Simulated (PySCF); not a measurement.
# From one method to the next for CN⁺ (triplet)

Starting from one script, swap the method and compare what comes out for CN⁺ (triplet).

The runs use PySCF 2.14.0; method and basis as typed in the scripts.

## Step 1: The starting structure

CN⁺ (triplet): 2 atoms, charge 1, spin multiplicity 3.

Bond lengths: C1–N2 1.187 Å.

## Step 2: Base script

Contents of input.py:

```python
from pyscf import gto, dft

mol = gto.M(
    atom='C 0 0 0; N 0 0 1.187',
    basis='6-31+g*',
    charge=1,
    spin=2,
    verbose=4,
)
mf = dft.UKS(mol, xc='pbesol')
mf.kernel()
mf.analyze()
print('orbital energies (hartree):', [e[max(0, n-3):n+3].round(4) for e, n in zip(mf.mo_energy, mol.nelec)])
```

Command:

```sh
OMP_NUM_THREADS=1 python input.py
```

Output:

```text
PySCF version 2.14.0

[INPUT] verbose = 4
[INPUT] num. atoms = 2
[INPUT] num. electrons = 12
[INPUT] charge = 1
[INPUT] spin (= nelec alpha-beta = 2S) = 2
[INPUT] symmetry False subgroup None
[INPUT] Mole.unit = angstrom
[INPUT] Symbol           X                Y                Z      unit          X                Y                Z       unit  Magmom
[INPUT]  1 C      0.000000000000   0.000000000000   0.000000000000 AA    0.000000000000   0.000000000000   0.000000000000 Bohr   0.0
[INPUT]  2 N      0.000000000000   0.000000000000   1.187000000000 AA    0.000000000000   0.000000000000   2.243104909859 Bohr   0.0

nuclear repulsion = 18.7240462162089
number of shells = 16
number of NR pGTOs = 62
number of NR cGTOs = 36
basis = 6-31+g*
ecp = {}

******** <class 'pyscf.dft.uks.UKS'> ********
method = UKS
initial guess = minao
damping factor = 0
level_shift factor = 0
DIIS = <class 'pyscf.scf.diis.CDIIS'>
diis_start_cycle = 1
diis_space = 8
diis_damp = 0
SCF conv_tol = 1e-09
SCF conv_tol_grad = None
SCF max_cycles = 50
direct_scf = True
direct_scf_tol = 1e-13
number electrons alpha = 7  beta = 5
XC library pyscf.dft.libxc version 7.0.0
    S. Lehtola, C. Steigemann, M. J.T. Oliveira, and M. A.L. Marques.,  SoftwareX 7, 1–5 (2018)
XC functionals = pbesol
    J. P. Perdew, A. Ruzsinszky, G. I. Csonka, O. A. Vydrov, G. E. Scuseria, L. A. Constantin, X. Zhou, and K. Burke.,  Phys. Rev. Lett. 100, 136406 (2008)
    J. P. Perdew, A. Ruzsinszky, G. I. Csonka, O. A. Vydrov, G. E. Scuseria, L. A. Constantin, X. Zhou, and K. Burke.,  Phys. Rev. Lett. 100, 136406 (2008)
radial grids:
    Treutler-Ahlrichs [JCP 102, 346 (1995); DOI:10.1063/1.469408] (M4) radial grids

becke partition: Becke, JCP 88, 2547 (1988); DOI:10.1063/1.454033
pruning grids: <function nwchem_prune>
grids dens level: 3
symmetrized grids: False
atomic radii adjust function: <function treutler_atomic_radii_adjust>
small_rho_cutoff = 0
Set gradient conv threshold to 3.16228e-05
tot grids = 28024
init E= -92.3613378495179
[... the frontier-level lines of each cycle are left out ...]

cycle= 1 E= -91.6621270374158  delta_E= 0.699  |g|= 0.272  |ddm|=  1.2
cycle= 2 E= -91.5994866342202  delta_E= 0.0626  |g|= 0.474  |ddm|= 0.633
cycle= 3 E= -91.6512622308568  delta_E= -0.0518  |g|= 0.37  |ddm|= 0.635
cycle= 4 E= -91.7179714051651  delta_E= -0.0667  |g|= 0.0115  |ddm|= 0.269
cycle= 5 E= -91.7180746543002  delta_E= -0.000103  |g|= 0.00215  |ddm|= 0.02
cycle= 6 E= -91.7180862402533  delta_E= -1.16e-05  |g|= 0.00293  |ddm|= 0.00955
cycle= 7 E= -91.718093628124  delta_E= -7.39e-06  |g|= 0.000329  |ddm|= 0.00514
cycle= 8 E= -91.7180938747881  delta_E= -2.47e-07  |g|= 0.000179  |ddm|= 0.00143
cycle= 9 E= -91.7180938920141  delta_E= -1.72e-08  |g|= 1.24e-05  |ddm|= 0.00016
cycle= 10 E= -91.7180938922334  delta_E= -2.19e-10  |g|= 5.76e-06  |ddm|= 3.45e-05
Extra cycle  E= -91.7180938919876  delta_E= 2.46e-10  |g|= 2.29e-05  |ddm|= 2.29e-05
converged SCF energy = -91.7180938919876  <S^2> = 2.0035434  2S+1 = 3.0023613
**** SCF Summaries ****
Total Energy =                         -91.718093891987635
Nuclear Repulsion Energy =              18.724046216208929
One-electron Energy =                 -156.009151622839568
Two-electron Energy =                   45.567011514642999
Two-electron Coulomb Energy =           56.887550020643054
DFT Exchange-Correlation Energy =      -11.320538506000057
**** MO energy ****
                             alpha | beta                alpha | beta
MO #1   energy= -14.4629682053034  | -14.4467536493648  occ= 1 | 1
MO #2   energy= -10.4207141834515  | -10.3978261786509  occ= 1 | 1
MO #3   energy= -1.32531846051788  | -1.26930268128508  occ= 1 | 1
MO #4   energy= -0.832752350054271 | -0.759225169532737 occ= 1 | 1
MO #5   energy= -0.79530223086173  | -0.721746190420253 occ= 1 | 1
MO #6   energy= -0.750454268412775 | -0.702939154803558 occ= 1 | 0
MO #7   energy= -0.735751044636876 | -0.632101255553466 occ= 1 | 0
MO #8   energy= -0.475416780749701 | -0.395524188792541 occ= 0 | 0
MO #9   energy= -0.43919811973317  | -0.375967058293095 occ= 0 | 0
MO #10  energy= -0.180283222673957 | -0.160064046920187 occ= 0 | 0
MO #11  energy= -0.135159531155289 | -0.118841024680267 occ= 0 | 0
MO #12  energy= -0.133312345644807 | -0.114849155175393 occ= 0 | 0
MO #13  energy= -0.12646827703809  | -0.114416457866547 occ= 0 | 0
MO #14  energy= -0.0655261814296382 | -0.0535171590499317 occ= 0 | 0
MO #15  energy= -0.034116279287892 | -0.0220249098928673 occ= 0 | 0
MO #16  energy= -0.0277706609303978 | -0.0189641870958788 occ= 0 | 0
MO #17  energy= 0.023678194002807  | 0.0393842500875716 occ= 0 | 0
MO #18  energy= 0.0628835627171616 | 0.111674648572154  occ= 0 | 0
MO #19  energy= 0.269983187139639  | 0.311236371236769  occ= 0 | 0
MO #20  energy= 0.284706433896886  | 0.320871355209722  occ= 0 | 0
MO #21  energy= 0.285470397371678  | 0.348338999976347  occ= 0 | 0
MO #22  energy= 0.50888040827494   | 0.55233407155728   occ= 0 | 0
MO #23  energy= 0.524061967657103  | 0.562516652068861  occ= 0 | 0
MO #24  energy= 0.549995513161827  | 0.575610582843079  occ= 0 | 0
MO #25  energy= 0.665731212943096  | 0.708063521980356  occ= 0 | 0
MO #26  energy= 0.960813352755593  | 1.00041147539844   occ= 0 | 0
MO #27  energy= 0.965058769886957  | 1.04648875228756   occ= 0 | 0
MO #28  energy= 0.983693564940775  | 1.05453193756481   occ= 0 | 0
MO #29  energy= 0.985763743845805  | 1.05661950939208   occ= 0 | 0
MO #30  energy= 1.00098648687871   | 1.06775350064953   occ= 0 | 0
MO #31  energy= 1.3966204400651    | 1.46013038622314   occ= 0 | 0
MO #32  energy= 1.39703815304255   | 1.46826355339208   occ= 0 | 0
MO #33  energy= 1.85464722156053   | 1.94481037025185   occ= 0 | 0
MO #34  energy= 2.00030419619315   | 2.08964690704437   occ= 0 | 0
MO #35  energy= 2.03365508065722   | 2.10248394212465   occ= 0 | 0
MO #36  energy= 2.34873475356632   | 2.41139868377561   occ= 0 | 0

To work with the spin densities directly, `use mulliken_meta_spin()` only printing them here.

 ** Mulliken spin pop alpha/beta on meta-lowdin orthogonal AOs **
 ** Mulliken Spin Density (per AO)  **
spin_pop of  0 C 1s       -0.00001
spin_pop of  0 C 2s        0.36227
spin_pop of  0 C 3s        0.00200
spin_pop of  0 C 4s        0.00023
spin_pop of  0 C 2px       0.17804
spin_pop of  0 C 2py       0.27374
spin_pop of  0 C 2pz       0.41948
spin_pop of  0 C 3px       0.00347
spin_pop of  0 C 3py       0.00513
spin_pop of  0 C 3pz       0.00922
spin_pop of  0 C 4px       0.00001
spin_pop of  0 C 4py       0.00001
spin_pop of  0 C 4pz       0.00014
spin_pop of  0 C 3dxy      0.00007
spin_pop of  0 C 3dyz      0.00091
spin_pop of  0 C 3dz^2     0.00051
spin_pop of  0 C 3dxz      0.00012
spin_pop of  0 C 3dx2-y2    0.00000
spin_pop of  1 N 1s       -0.00001
spin_pop of  1 N 2s        0.03884
spin_pop of  1 N 3s        0.00235
spin_pop of  1 N 4s        0.00006
spin_pop of  1 N 2px       0.18290
spin_pop of  1 N 2py       0.34650
spin_pop of  1 N 2pz       0.15959
spin_pop of  1 N 3px       0.00227
spin_pop of  1 N 3py       0.00315
spin_pop of  1 N 3pz       0.00239
spin_pop of  1 N 4px       0.00036
spin_pop of  1 N 4py       0.00058
spin_pop of  1 N 4pz       0.00066
spin_pop of  1 N 3dxy      0.00015
spin_pop of  1 N 3dyz      0.00180
spin_pop of  1 N 3dz^2     0.00204
spin_pop of  1 N 3dxz      0.00099
spin_pop of  1 N 3dx2-y2    0.00001
 ** Mulliken Spin Density (per atom)  **
spin density of  0 C =      1.25534
spin density of  1 N =      0.74466
 ** Mulliken pop alpha/beta on meta-lowdin orthogonal AOs **
 ** Mulliken pop       alpha | beta **
pop of  0 C 1s        0.99992 | 0.99994
pop of  0 C 2s        0.78999 | 0.42772
pop of  0 C 3s        0.00694 | 0.00493
pop of  0 C 4s        0.00061 | 0.00037
pop of  0 C 2px       0.42606 | 0.24802
pop of  0 C 2py       0.41826 | 0.14452
pop of  0 C 2pz       0.61969 | 0.20022
pop of  0 C 3px       0.00685 | 0.00338
pop of  0 C 3py       0.00710 | 0.00197
pop of  0 C 3pz       0.01553 | 0.00631
pop of  0 C 4px       0.00001 | 0.00000
pop of  0 C 4py       0.00002 | 0.00000
pop of  0 C 4pz       0.00046 | 0.00032
pop of  0 C 3dxy      0.00008 | 0.00002
pop of  0 C 3dyz      0.00190 | 0.00098
pop of  0 C 3dz^2     0.00203 | 0.00152
pop of  0 C 3dxz      0.00181 | 0.00169
pop of  0 C 3dx2-y2    0.00001 | 0.00000
pop of  1 N 1s        0.99994 | 0.99994
pop of  1 N 2s        0.81968 | 0.78084
pop of  1 N 3s        0.00814 | 0.00579
pop of  1 N 4s        0.00022 | 0.00016
pop of  1 N 2px       0.55814 | 0.37524
pop of  1 N 2py       0.56515 | 0.21865
pop of  1 N 2pz       0.72455 | 0.56496
pop of  1 N 3px       0.00374 | 0.00146
pop of  1 N 3py       0.00400 | 0.00085
pop of  1 N 3pz       0.00541 | 0.00302
pop of  1 N 4px       0.00078 | 0.00042
pop of  1 N 4py       0.00083 | 0.00024
pop of  1 N 4pz       0.00068 | 0.00002
pop of  1 N 3dxy      0.00016 | 0.00001
pop of  1 N 3dyz      0.00275 | 0.00095
pop of  1 N 3dz^2     0.00595 | 0.00390
pop of  1 N 3dxz      0.00262 | 0.00163
pop of  1 N 3dx2-y2    0.00001 | 0.00000
In total             7.00000 | 5.00000
 ** Mulliken atomic charges   ( Nelec_alpha | Nelec_beta ) **
charge of  0C =      0.66081  (     3.29727      2.04192 )
charge of  1N =      0.33919  (     3.70273      2.95808 )

WARN: System has nonzero charge 1; the dipole moment is origin-dependent.
Location of origin: [0. 0. 0.]

Dipole moment(X, Y, Z, Debye): -0.00000,  0.00000,  1.37388
orbital energies (hartree): [array([-0.7953, -0.7505, -0.7358, -0.4754, -0.4392, -0.1803]), array([-1.2693, -0.7592, -0.7217, -0.7029, -0.6321, -0.3955])]
```

It took 1.5 s on 1 thread of Arm Neoverse V2, shared host; peak memory 0.16 GiB.

It gives: E(SCF) = -91.718094 Eh, 10 cycles, ⟨S²⟩ = 2.004.

The bond length is a typed value, not an optimised one. The dipole of an ion depends on the origin. The triplet is typed in the script; nothing here shows that it is the ground state.

[end of part 1 of 3]
